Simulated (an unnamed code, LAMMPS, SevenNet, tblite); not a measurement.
**How well does each level of theory give the elastic constant C44 of wurtzite ZnO?**

Reference value: 44.8 GPa (measured, temperature not stated, not corrected to a static lattice; as tabulated in Oses et al. (2018), arXiv:1811.08464).

Q: What do ionic model lewis1985a, ionic model pedone2006, ReaxFF ZnOH, GFN1-xTB, SevenNet-l3i5, LDA, PBE, PBEsol, r²SCAN give, and how far is each from the reference?

A: 
```csv
level (code),value (GPa),cell (Å³/atom),difference (%)
"ionic model lewis1985a (rigid ions, LAMMPS)",75.1,11.73,+68
"ionic model pedone2006 (rigid ions, LAMMPS)",43.1,11.63,-3.8
ReaxFF ZnOH (LAMMPS),32.9,12.35,-27
GFN1-xTB (tblite),12.5,15.51,-72
SevenNet-l3i5 (SevenNet),36.4,12.42,-18.8
LDA (unnamed code),37.8,11.33,-15.6
PBE (unnamed code),37.1,12.32,-17.2
PBEsol (unnamed code),36.1,11.78,-19.4
r²SCAN (unnamed code),38.0,11.81,-15.2
```

Leaving aside ionic model lewis1985a, ionic model pedone2006, ReaxFF ZnOH, which can be fitted to such values or carry a doubt: Nearest, and alike: r²SCAN (-15.2 %), LDA (-15.6 %). GFN1-xTB (-72 %) lies farthest from it. All 6 levels lie below the reference.

The measured value isn't corrected to a static lattice, so vibrations enter the comparison. A static lattice is as a rule stiffer than a warm one, by over a tenth in soft solids.  GFN1-xTB: the relaxed volume lies over a fifth from the starting cell. GFN1-xTB: the method was fitted mainly to molecules. GFN1-xTB: the run uses a supercell at the zone centre in place of a k mesh. Each level is taken at its own relaxed cell. Cutoffs differ between the levels. The unnamed code's density-functional and Hartree–Fock values are scalar-relativistic unless marked +SOC, with PAW data made under PBE.

Empirical potentials (ReaxFF ZnOH, ionic model lewis1985a, ionic model pedone2006) are fitted to chosen data, which need not cover the solid at hand: agreement can be built in, and what lay outside the fit can be far off. Machine-learned potentials (SevenNet-l3i5) are trained on DFT data, which may include these solids.

Differences are worked out from the printed values.

The unnamed code is a program for electronic structure.
